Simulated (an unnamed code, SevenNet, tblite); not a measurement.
# Chalcopyrite ZnSiP₂, lattice parameter a

Reference value: 5.399 Å (measured, 293 K, not corrected to a static lattice; as tabulated in Martinez et al. (2015), arXiv:1506.05371).

```tsv
level (code)	value (Å)	difference (%)
GFN2-xTB (tblite)	5.504	+1.94
SevenNet-0	5.418	+0.35
LDA (unnamed code)	5.306	-1.72
PBE (unnamed code)	5.418	+0.35
PBEsol-D3(BJ) (unnamed code)	5.305	-1.74
```

The reference is not for a static lattice or low temperature, so close values are not ranked against it. Off by more than 1.25 %, or 1.75 % on the side where a correction would as a rule narrow the miss (bounds picked here): GFN2-xTB (+1.94 %).

The measured value isn't corrected to a static lattice, so vibrations enter the comparison.  GFN2-xTB: the method was fitted mainly to molecules. GFN2-xTB: the run uses a supercell at the zone centre in place of a k mesh. The unnamed code's density-functional and Hartree–Fock values are scalar-relativistic unless marked +SOC, with PAW data made under PBE.

Machine-learned potentials (SevenNet-0) are trained on DFT data: a solid inside that data is no test of them.

Differences are worked out from the printed values.

The unnamed code is a quantum-chemistry and plane-wave program.
